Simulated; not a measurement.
# CH₂ (singlet): correlated methods under varied settings at angle H2–C1–H3 = 88.1°

Aim: run CH₂ (singlet) at one geometry under a spread of methods and options, and see what each costs and gives.

Computed with an electronic-structure code, Gaussian basis. Level: the settings change from run to run.

9 further runs of the same task are left out: 1 for a mislabelled method, 7 that didn't finish, 1 set aside as unsound or not needed.

### 1 What is computed

The geometry derives from a PBE0/def2-TZVP stationary point (not a proven minimum). One angle is set to the value named; bond lengths are kept.

3 atoms, charge 0, spin multiplicity 1.

Atoms are counted from 1 here; the program's logs count them from 0.

Bond lengths: C1–H2 1.113 Å, C1–H3 1.113 Å. Angles: H2–C1–H3 88.1°.

Coordinates:

```
C     0.00000   -0.11492    0.00000
H     0.00000    0.68468   -0.77351
H     0.00000    0.68468    0.77351
```

### 2 HF/cc-pVDZ

File in.yaml:

```yaml
crystal:
  periodic: [false, false, false]
  atoms:
    - {symbol: C, position_ang: [0.000000, -0.114917, 0.000000]}
    - {symbol: H, position_ang: [0.000000, 0.684683, -0.773515]}
    - {symbol: H, position_ang: [0.000000, 0.684683, 0.773515]}
basis:
  gaussian: {orbitals: cc-pVDZ}
magnetization: {spin_polarized: true, initial_magnetization: 0}
hamiltonian: {xc: hf}
output: {forces: true, orbitals: {seedname: orbitals}}
```

Started as:

```console
> dft run in.yaml --threads 1 --pin off --events-out ev --progress --plain --max-ram 2393MiB
```

What it wrote:

```text
Functional definition: HF
  name "HF"
  cite "Fock, Z. Phys. 61, 126 (1930) doi:10.1007/BF01340294"
  parent pbe
  exchange = exact_x
  correlation = 0
221 factors; integrals over basis functions are off by at most 8.1e-4 eV
mean field evaluation 1: about -1057.5353 eV, gradient 6.2e0 eV
mean field evaluation 2: about -1057.5349 eV, gradient 6.2e0 eV
mean field evaluation 4: about -1057.8440 eV, gradient 3.7e-1 eV
mean field evaluation 8: about -1057.8466 eV, gradient 2.2e-5 eV
mean field evaluation 16: about -1058.1919 eV, gradient 9.0e-5 eV
mean field -1058.19194838 eV, -38.8878368347 hartree, gradient 2.5e-5 eV, S^2 0.607286; 2 other end points of the search recorded, 0 dependent functions left out
the calculation of the forces begins
reference -1058.19194838 eV, -38.8878368347 hartree; 4, 4 occupied and 20, 20 virtual orbitals, 221 factors
Total energy: -1058.19194838 eV, -38.8878368347 hartree
Atom 0 at     0.000000    -0.114917     0.000000 Å, force     0.000001     2.334124     0.000000 eV/Å
Atom 1 at     0.000000     0.684683    -0.773515 Å, force    -0.000000    -1.167062    -1.211213 eV/Å
Atom 2 at     0.000000     0.684683     0.773515 Å, force    -0.000000    -1.167062     1.211213 eV/Å
Dipole moment:    -0.000000     0.303922     0.000000 e Å
```

It took 0.12 s on 1 thread of Arm Neoverse V1, shared host.

From the report: ⟨S²⟩ of the determinant 0.607 (pure singlet: 0.00). The determinant is far from a pure spin state, so its energy mixes those of several spin states (harmless only where they are near-degenerate, as at dissociation).

### 3 NEVPT4(SD)(6,7)/cc-pVDZ

in.yaml, as its differences from that of step 2:

```diff
@@ -8,4 +8,3 @@
   gaussian: {orbitals: cc-pVDZ}
-magnetization: {spin_polarized: true, initial_magnetization: 0}
-hamiltonian: {xc: hf}
-output: {forces: true, orbitals: {seedname: orbitals}}
+correlation: {method: fic_nevpt4_sd, electrons: outside_noble_gas, active_space: {window: {electrons: 6, orbitals: 7}}}
+scf: {lower_state_search: full}
```

Launched as before.

What it wrote:

```text
Functional definition: HF
  name "HF"
  cite "Fock, Z. Phys. 61, 126 (1930) doi:10.1007/BF01340294"
  parent pbe
  exchange = exact_x
  correlation = 0
221 factors; integrals over basis functions are off by at most 8.1e-4 eV
mean field evaluation 1: about -1057.5353 eV, gradient 8.8e0 eV
mean field evaluation 2: about -1057.5349 eV, gradient 8.7e0 eV
mean field evaluation 4: about -1057.8440 eV, gradient 5.2e-1 eV
mean field evaluation 8: about -1057.8466 eV, gradient 7.6e-7 eV
mean field -1057.84658270 eV, -38.8751448799 hartree, gradient 3.2e-6 eV, S^2 0.000000; 0 other end points of the search recorded, 0 dependent functions left out; unrestricted orbitals would lower it
reference -1057.84658270 eV, -38.8751448799 hartree; 4, 4 occupied and 20, 20 virtual orbitals, 221 factors
state -1059.95086993 eV, -38.9524760093 hartree
state -1059.95086993 eV, -38.9524760093 hartree; corrected -1061.69548809 eV, -39.0165895442 hartree
Total energy: -1061.69548809 eV, -39.0165895442 hartree
```

It took 1.3 s on 1 thread of Arm Neoverse V1, shared host.

From the report: 321 determinants; active occupations 1.98, 1.97, 1.91, 0.07, 0.03, 0.02, 0.01.

### 4 CCSDT on UHF/cc-pVDZ

File in.yaml:

```yaml
crystal:
  periodic: [false, false, false]
  atoms:
    - {symbol: C, position_ang: [0.000000, -0.114917, 0.000000]}
    - {symbol: H, position_ang: [0.000000, 0.684683, -0.773515]}
    - {symbol: H, position_ang: [0.000000, 0.684683, 0.773515]}
basis:
  gaussian: {orbitals: cc-pVDZ}
magnetization: {spin_polarized: true, initial_magnetization: 0}
correlation: {method: ccsdt, electrons: valence}
scf: {lower_state_search: off}
```

Same command.

What it wrote, cut to the lines that bear on the results:

```text
Functional definition: HF
  name "HF"
  cite "Fock, Z. Phys. 61, 126 (1930) doi:10.1007/BF01340294"
  parent pbe
[...]
421 factors; integrals over basis functions are off by at most 1.4e-7 eV
[...]
mean field -1057.84658437 eV, -38.8751449414 hartree, gradient 2.3e-6 eV, S^2 0.000000; 0 other end points of the search recorded, 0 dependent functions left out
1 core orbitals not correlated: weight in the atoms' cores, before any rotation towards them, 1.000 or more for the frozen orbitals, at most 0.000 for the correlated occupied ones
reference -1057.84658437 eV, -38.8751449414 hartree; 3, 3 occupied and 20, 20 virtual orbitals, 421 factors
second order -3.03997614 eV of doubles, -0.00000000 eV of singles
cycle   1  -3.55733884 eV  change   -5.2e-1 eV  update   5.5e-2
[...]
cycle  14  -3.90207959 eV  change   -1.9e-7 eV  update   2.1e-7
Total energy: -1061.74866396 eV, -39.0185437214 hartree
Checks for a lower state left out: stability, starts, cluster_reference, orbital_swaps, neighbouring_geometries, increment
```

Wall time 0.99 s (1 thread of Arm Neoverse V1, shared host).

From the report: ⟨S²⟩ of the determinant 0.000 (pure singlet: 0.00); correlation -3.9021 eV; T1 0.010; largest double amplitude 0.15.

### 5 CISDT/def2-SVP

File in.yaml:

```yaml
crystal:
  periodic: [false, false, false]
  atoms:
    - {symbol: C, position_ang: [0.000000, -0.114917, 0.000000]}
    - {symbol: H, position_ang: [0.000000, 0.684683, -0.773515]}
    - {symbol: H, position_ang: [0.000000, 0.684683, 0.773515]}
basis:
  gaussian: {orbitals: def2-SVP}
correlation: {active_space: {ras: {orbitals: [3, 0, 20], electrons: 6, max_holes: 3, max_particles: 3}, fixed_orbitals: true}}
output: {forces: true}
```

Same command.

What it wrote, cut to the lines that bear on the results:

```text
Functional definition: HF
  name "HF"
  cite "Fock, Z. Phys. 61, 126 (1930) doi:10.1007/BF01340294"
  parent pbe
[...]
254 factors; integrals over basis functions are off by at most 6.9e-4 eV
[...]
mean field -1056.86452410 eV, -38.8390548920 hartree, gradient 1.2e-6 eV, S^2 0.000000; 0 other end points of the search recorded, 0 dependent functions left out
reference -1056.86452410 eV, -38.8390548920 hartree; 4, 4 occupied and 20, 20 virtual orbitals, 254 factors
state -1060.56471052 eV, -38.9750342349 hartree
[...]
Total energy: -1060.56471052 eV, -38.9750342349 hartree
Atom 0 at     0.000000    -0.114917     0.000000 Å, force    -0.000000     0.613196    -0.000000 eV/Å
Atom 1 at     0.000000     0.684683    -0.773515 Å, force     0.000000    -0.306598    -1.035856 eV/Å
Atom 2 at     0.000000     0.684683     0.773515 Å, force     0.000000    -0.306598     1.035856 eV/Å
Dipole moment:    -0.000000     0.385811    -0.000000 e Å
```

It took 0.75 s on 1 thread of Arm Neoverse V1, shared host.

From the report: 19,901 determinants.

### 6 CISD/def2-SVP

in.yaml, as its differences from that of step 5:

```diff
@@ -8,3 +8,2 @@
   gaussian: {orbitals: def2-SVP}
-correlation: {active_space: {ras: {orbitals: [3, 0, 20], electrons: 6, max_holes: 3, max_particles: 3}, fixed_orbitals: true}}
-output: {forces: true}
+correlation: {active_space: {ras: {orbitals: [3, 0, 20], electrons: 6, max_holes: 2, max_particles: 2}, fixed_orbitals: true}}
```

Same command.

What it wrote:

```text
Functional definition: HF
  name "HF"
  cite "Fock, Z. Phys. 61, 126 (1930) doi:10.1007/BF01340294"
  parent pbe
  exchange = exact_x
  correlation = 0
254 factors; integrals over basis functions are off by at most 6.9e-4 eV
mean field evaluation 1: about -1056.5557 eV, gradient 8.8e0 eV
mean field evaluation 2: about -1056.5553 eV, gradient 8.8e0 eV
mean field evaluation 4: about -1056.8620 eV, gradient 5.2e-1 eV
mean field evaluation 8: about -1056.8645 eV, gradient 3.4e-4 eV
mean field -1056.86452410 eV, -38.8390548920 hartree, gradient 1.2e-6 eV, S^2 0.000000; 0 other end points of the search recorded, 0 dependent functions left out
reference -1056.86452410 eV, -38.8390548920 hartree; 4, 4 occupied and 20, 20 virtual orbitals, 254 factors
state -1060.47499629 eV, -38.9717372980 hartree
Total energy: -1060.47499629 eV, -38.9717372980 hartree
```

Run time: 0.39 s. Hardware: 1 thread of Arm Neoverse V1, shared host.

From the report: 1,417 determinants.

### 7 CASSCF(2,4)/aug-cc-pVDZ

File in.yaml:

```yaml
crystal:
  periodic: [false, false, false]
  atoms:
    - {symbol: C, position_ang: [0.000000, -0.114917, 0.000000]}
    - {symbol: H, position_ang: [0.000000, 0.684683, -0.773515]}
    - {symbol: H, position_ang: [0.000000, 0.684683, 0.773515]}
basis:
  gaussian: {orbitals: aug-cc-pVDZ}
correlation: {active_space: {window: {electrons: 2, orbitals: 4}, states: [{multiplicity: 1, weights: [1, 0.5, 0.5, 1]}, {multiplicity: 3, weights: [1]}]}}
output: {forces: true}
```

The command is unchanged.

What it wrote, cut to the lines that bear on the results:

```text
Functional definition: HF
  name "HF"
  cite "Fock, Z. Phys. 61, 126 (1930) doi:10.1007/BF01340294"
  parent pbe
[...]
652 factors; integrals over basis functions are off by at most 2.4e-7 eV
[...]
mean field -1057.92934725 eV, -38.8781864212 hartree, gradient 1.8e-6 eV, S^2 0.000000; 0 other end points of the search recorded, 0 dependent functions left out
reference -1057.92934725 eV, -38.8781864212 hartree; 4, 4 occupied and 37, 37 virtual orbitals, 652 factors
state -1058.34441144 eV, -38.8934397488 hartree
state -1055.55466365 eV, -38.7909184084 hartree
state -1051.89270363 eV, -38.6563438600 hartree
state -1051.37371222 eV, -38.6372712772 hartree
state -1057.90678621 eV, -38.8773573184 hartree
[...]
Total energy: -1055.33714838 eV, -38.7829248697 hartree
Atom 0 at     0.000000    -0.114917     0.000000 Å, force    -0.000000     4.242592     0.000000 eV/Å
Atom 1 at     0.000000     0.684683    -0.773515 Å, force     0.000000    -2.121296    -1.946832 eV/Å
Atom 2 at     0.000000     0.684683     0.773515 Å, force    -0.000000    -2.121296     1.946832 eV/Å
Dipole moment:     0.000000     0.009463     0.000000 e Å
```

Wall time 0.66 s (1 thread of Arm Neoverse V1, shared host).

From the report: 16 determinants; active occupations (of the averaged states) 1.10, 0.64, 0.25, 0.01.

### 8 MRCISD+Q(4,7)/6-31G*

File in.yaml:

```yaml
crystal:
  periodic: [false, false, false]
  atoms:
    - {symbol: C, position_ang: [0.000000, -0.114917, 0.000000]}
    - {symbol: H, position_ang: [0.000000, 0.684683, -0.773515]}
    - {symbol: H, position_ang: [0.000000, 0.684683, 0.773515]}
basis:
  gaussian: {orbitals: "6-31G*"}
correlation: {method: fic_mrcisd_q, electrons: outside_noble_gas, active_space: {window: {electrons: 4, orbitals: 7}}}
```

Same command.

What it wrote, cut to the lines that bear on the results:

```text
Functional definition: HF
  name "HF"
  cite "Fock, Z. Phys. 61, 126 (1930) doi:10.1007/BF01340294"
  parent pbe
[...]
206 factors; integrals over basis functions are off by at most 6.7e-4 eV
[...]
mean field -1057.59011035 eV, -38.8657196952 hartree, gradient 1.7e-6 eV, S^2 0.000000; 0 other end points of the search recorded, 0 dependent functions left out; unrestricted orbitals would lower it
reference -1057.59011035 eV, -38.8657196952 hartree; 4, 4 occupied and 15, 15 virtual orbitals, 206 factors
state -1059.34109169 eV, -38.9300670725 hartree
contracted CI cycle   1: correlation 0.00000000 eV, 0.0000000000 hartree, residual 1.15e1 eV
contracted CI cycle   2: correlation -1.52134028 eV, -0.0559082242 hartree, residual 3.30e0 eV
contracted CI cycle   3: correlation -1.65988539 eV, -0.0609996631 hartree, residual 1.30e0 eV
contracted CI cycle   4: correlation -1.68365715 eV, -0.0618732592 hartree, residual 5.70e-1 eV
contracted CI cycle   5: correlation -1.68810288 eV, -0.0620366366 hartree, residual 2.11e-1 eV
contracted CI cycle   6: correlation -1.68869331 eV, -0.0620583343 hartree, residual 7.59e-2 eV
contracted CI cycle   7: correlation -1.68876680 eV, -0.0620610351 hartree, residual 2.74e-2 eV
contracted CI cycle   8: correlation -1.68877631 eV, -0.0620613848 hartree, residual 9.97e-3 eV
contracted CI cycle   9: correlation -1.68877759 eV, -0.0620614318 hartree, residual 3.77e-3 eV
contracted CI cycle  10: correlation -1.68877778 eV, -0.0620614386 hartree, residual 1.48e-3 eV
contracted CI cycle  11: correlation -1.68877780 eV, -0.0620614396 hartree, residual 5.60e-4 eV
state -1059.34109169 eV, -38.9300670725 hartree; corrected -1061.07380493 eV, -38.9937431095 hartree
Total energy: -1061.07380493 eV, -38.9937431095 hartree
```

Run time: 1.6 s. Hardware: 1 thread of Arm Neoverse V1, shared host.

From the report: 261 determinants; active occupations 1.97, 1.91, 0.07, 0.02, 0.01, 0.00, 0.00.

### 9 CCSDT(Q)/B on RHF/def2-SVPD

File in.yaml:

```yaml
crystal:
  periodic: [false, false, false]
  atoms:
    - {symbol: C, position_ang: [0.000000, -0.114917, 0.000000]}
    - {symbol: H, position_ang: [0.000000, 0.684683, -0.773515]}
    - {symbol: H, position_ang: [0.000000, 0.684683, 0.773515]}
basis:
  gaussian: {orbitals: def2-SVPD}
magnetization: {spin_polarized: false}
correlation: {method: ccsdt_q_b, electrons: all}
```

Same command.

What it wrote, cut to the lines that bear on the results:

```text
Functional definition: HF
  name "HF"
  cite "Fock, Z. Phys. 61, 126 (1930) doi:10.1007/BF01340294"
  parent pbe
[...]
603 factors; integrals over basis functions are off by at most 2.0e-7 eV
[...]
mean field -1056.92985088 eV, -38.8414556071 hartree, gradient 4.6e-7 eV, S^2 0.000000; 0 other end points of the search recorded, 0 dependent functions left out; unrestricted orbitals would lower it
reference -1056.92985088 eV, -38.8414556071 hartree; 4, 4 occupied and 32, 32 virtual orbitals, 603 factors
second order -3.25428307 eV of doubles, -0.00000000 eV of singles
cycle   1  -3.74916003 eV  change   -4.9e-1 eV  update   5.7e-2
[...]
cycle  14  -4.11601202 eV  change    3.3e-7 eV  update   7.5e-7
perturbative correction -0.00443813 eV, -0.0001630983 hartree
Total energy: -1061.05030103 eV, -38.9928793573 hartree
```

Wall time 3 s (1 thread of Arm Neoverse V1, shared host).

From the report: correlation -4.1205 eV; T1 0.009; largest double amplitude 0.14.

### 10 CCSDT on UHF/cc-pVDZ

in.yaml, as its differences from that of step 9:

```diff
@@ -7,4 +7,5 @@
 basis:
-  gaussian: {orbitals: def2-SVPD}
-magnetization: {spin_polarized: false}
-correlation: {method: ccsdt_q_b, electrons: all}
+  gaussian: {orbitals: cc-pVDZ, point_charges: [{charge: -1.00, position_ang: [3.614, -0.340, 0.311]}]}
+magnetization: {spin_polarized: true, initial_magnetization: 0}
+correlation: {method: ccsdt, electrons: all}
+output: {forces: true}
```

Same command.

What it wrote, cut to the lines that bear on the results:

```text
Functional definition: HF
  name "HF"
  cite "Fock, Z. Phys. 61, 126 (1930) doi:10.1007/BF01340294"
  parent pbe
[...]
421 factors; integrals over basis functions are off by at most 1.2e-7 eV
[...]
mean field -1058.27102126 eV, -38.8907427095 hartree, gradient 2.7e-6 eV, S^2 0.559023; 3 other end points of the search recorded, 0 dependent functions left out
determinant -1058.27102126 eV, -38.8907427095 hartree, with singles and doubles -1061.75578000 eV, -39.0188052311 hartree
determinant -1056.93236951 eV, -38.8415481649 hartree, with singles and doubles -1060.76381820 eV, -38.9823513073 hartree
determinant -1057.98908164 eV, -38.8803816193 hartree, with singles and doubles -1061.83353795 eV, -39.0216627829 hartree
reference -1058.27102126 eV, -38.8907427095 hartree; 4, 4 occupied and 20, 20 virtual orbitals, 421 factors
second order -2.80813553 eV of doubles, -0.00000000 eV of singles
cycle   1  -3.26523874 eV  change   -4.6e-1 eV  update   4.7e-2
[...]
cycle  21  -3.65888904 eV  change    9.6e-7 eV  update   7.1e-7
[...]
Total energy: -1061.92991030 eV, -39.0252044016 hartree
Atom 0 at     0.000000    -0.114917     0.000000 Å, force    -0.334025     0.049294     0.035911 eV/Å
Atom 1 at     0.000000     0.684683    -0.773515 Å, force     0.243808    -0.049954    -1.275418 eV/Å
Atom 2 at     0.000000     0.684683     0.773515 Å, force     0.215456    -0.108753     1.256352 eV/Å
Dipole moment:     0.087745     0.340933     0.010741 e Å
```

It took 12 s on 1 thread of Arm Neoverse V1, shared host.

From the report: ⟨S²⟩ of the determinant 0.559 (pure singlet: 0.00); correlation -3.6589 eV; T1 0.126; largest double amplitude 0.19. The determinant is far from a pure spin state, so its energy mixes those of several spin states (harmless only where they are near-degenerate, as at dissociation).

### 11 All runs side by side

Where basis and cores are those of an earlier FCI/cc-pVDZ run (-1061.7536 eV), and the state is the same kind, the miss against it is given.

| level | correlated | functions | energy (eV) | from FCI (meV) | time |
| --- | --- | --- | --- | --- | --- |
| HF/cc-pVDZ |  | 24 | -1058.1919 | 3561.6 | 0.12 s |
| NEVPT4(SD)(6,7)/cc-pVDZ | outside noble gas | 24 | -1061.6955 | 58.1 | 1.3 s |
| CCSDT on UHF/cc-pVDZ | valence | 24 | -1061.7487 | 4.9 | 0.99 s |
| CISDT/def2-SVP | outside noble gas | 24 | -1060.5647 |  | 0.75 s |
| CISD/def2-SVP | valence | 24 | -1060.4750 |  | 0.39 s |
| CASSCF(2,4)/aug-cc-pVDZ (mean of several states) |  | 41 | -1055.3371 |  | 0.66 s |
| MRCISD+Q(4,7)/6-31G* | outside noble gas | 19 | -1061.0738 |  | 1.6 s |
| CCSDT(Q)/B on RHF/def2-SVPD | all | 36 | -1061.0503 |  | 3 s |
| CCSDT on UHF/cc-pVDZ (beside a point charge) | all | 24 | -1061.9299 |  | 12 s |

### 12 What came out

| quantity | value |
| --- | --- |
| runs | 9 |
| quickest | HF/cc-pVDZ, 0.12 s |
| slowest | CCSDT on UHF/cc-pVDZ (beside a point charge), 12 s |

What this shows: Total energies in different bases, with other cores or another treatment of relativity can't be set against each other. CCSDT on UHF/cc-pVDZ (beside a point charge) took 100 times as long as HF/cc-pVDZ; the jobs differ in more than the method. Among the correlated runs with a miss given, it spans +5 to +58 meV. Hartree-Fock, CASSCF and CASCI lack dynamic correlation by design.
